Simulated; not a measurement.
# BSiH (singlet): trial inputs and their diagnosis at distance Si1–B2 = 2.593 Å

2 inputs are run for BSiH (singlet) as typed; the log has to tell whether the result can be used and what must change.

The runs use an electronic-structure code, Gaussian basis; the settings change from run to run.

26 further runs of the same task are left out: 2 for a known fault of the program, 17 that didn't finish, 7 set aside as unsound or not needed.

### 1 The geometry

The geometry derives from a PBE0/def2-TZVP stationary point (not a proven minimum). One bond is set to the value named and the two fragments are kept rigid.

3 atoms, charge 0, spin multiplicity 1.

Atoms are counted from 1 here; the program's logs count them from 0.

Bond lengths: B2–H3 1.186 Å.

### 2 Try 1

in.yaml reads:

```yaml
crystal:
  periodic: [false, false, false]
  atoms:
    - {symbol: Si, position_ang: [0.000000, 0.000000, 2.123989]}
    - {symbol: B, position_ang: [0.000000, 0.000000, -0.469011]}
    - {symbol: H, position_ang: [0.000000, 0.000000, -1.654977]}
basis:
  gaussian: {orbitals: 6-31G}
magnetization: {spin_polarized: false}
correlation: {method: mp2, frozen_orbitals: {Si: 9}}
output: {forces: true}
```

The run is started by

```bash
$ dft run in.yaml --threads 1 --pin off --events-out ev --progress --plain --max-ram 2393MiB
```

Standard output:

```text
Functional definition: HF
  name "HF"
  cite "Fock, Z. Phys. 61, 126 (1930) doi:10.1007/BF01340294"
  parent pbe
  exchange = exact_x
  correlation = 0
Error: "frozen_orbitals" has no count for B
```

Run time: 0.03 s. Hardware: 1 thread of Arm Neoverse V2, shared host.

Diagnosis: The run was refused. The frozen-orbital counts are incomplete or too large. Fix: leave frozen_orbitals out, or give each element a count that its core has.

### 3 Try 2

in.yaml reads:

```yaml
crystal:
  periodic: [false, false, false]
  atoms:
    - {symbol: Si, position_ang: [0.000000, 0.000000, 2.123989]}
    - {symbol: B, position_ang: [0.000000, 0.000000, -0.469011]}
    - {symbol: H, position_ang: [0.000000, 0.000000, -1.654977]}
basis:
  gaussian: {orbitals: 6-31G, fitting: {mean_field: def2-universal-jkfit}}
magnetization: {spin_polarized: false, initial_magnetization: 4}
correlation: {active_space: {window: {electrons: 6, orbitals: 7}, fixed_orbitals: true}}
output: {forces: true}
```

The command is unchanged.

Standard output, cut to the lines that bear on the results:

```text
Functional definition: HF
  name "HF"
  cite "Fock, Z. Phys. 61, 126 (1930) doi:10.1007/BF01340294"
  parent pbe
[...]
221 factors; integrals over basis functions are off by at most 4.7e-2 eV
[...]
mean field -8542.56985457 eV, -313.9336517937 hartree, gradient 9.1e-6 eV, S^2 6.000000; 5 other end points of the search recorded, 0 dependent functions left out
reference -8542.56985457 eV, -313.9336517937 hartree; 12, 8 occupied and 12, 16 virtual orbitals, 221 factors
state -8542.91980056 eV, -313.9465120715 hartree
[...]
Total energy: -8542.91980056 eV, -313.9465120715 hartree
Atom 0 at     0.000000     0.000000     2.123989 Å, force    -0.000000    -0.000000    -0.704632 eV/Å
Atom 1 at     0.000000     0.000000    -0.469011 Å, force     0.000000    -0.000000    -0.000777 eV/Å
Atom 2 at     0.000000     0.000000    -1.654977 Å, force     0.000000     0.000000     0.705409 eV/Å
Dipole moment:    -0.000000    -0.000000     0.040111 e Å
```

It took 0.21 s on 1 thread of Arm Neoverse V2, shared host.

What is wrong: The run converged, which proves nothing about the input. Far too many unpaired electrons are asked for. Its energy belongs to the state of multiplicity 5, not to the singlet that was meant. Fix: set initial_magnetization to that of the wanted state.

### 4 Summary

```
try             level      ended                                                  cause    time
  1  MP2 on RHF/6-31G    refused  the frozen-orbital counts are incomplete or too large  0.03 s
  2  CASCI(6,7)/6-31G  converged          far too many unpaired electrons are asked for  0.21 s
```

1 refused, 1 converged. The input that converges on a wrong geometry or spin is the dangerous one: no error points at it, so geometry and ⟨S²⟩ have to be checked.
